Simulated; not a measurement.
We consider cubic anti-perovskite Sr₃SbN (cell taken from a computed entry), described by PBEsol (plane waves, PAW).

Settings: plane-wave cutoff 520 eV, 8×8×8 k mesh, Fermi–Dirac smearing 0.01 eV, scalar-relativistic PAW data made under PBE.

Cell (relaxed with PBEsol):

```yaml
crystal:
  lattice:
    - [5.13155, 0.00000, 0.00000]
    - [0.00000, 5.13155, 0.00000]
    - [0.00000, 0.00000, 5.13155]
  atoms:
    - { symbol: Sr, position: [0.00000, 0.50000, 0.50000] }
    - { symbol: Sr, position: [0.50000, 0.00000, 0.50000] }
    - { symbol: Sr, position: [0.50000, 0.50000, 0.00000] }
    - { symbol: Sb, position: [0.00000, 0.00000, 0.00000] }
    - { symbol: N, position: [0.50000, 0.50000, 0.50000] }
```

Predict the band gap.


band gap: 0.18 eV

Measured, for comparison: band gap 1.15 eV (temperature not stated, the source names no phase, not corrected to a static lattice; as tabulated in Monga et al. (2024), arXiv:2404.16494).

Note: this cell isn't known to be the ambient phase, and symmetry holds it in the calculation.

Spin–orbit coupling is not included; it can close the smallest gap of 0.18 eV.

The computed numbers hold no vibrational or temperature effects.

The program is a code for electronic structure.
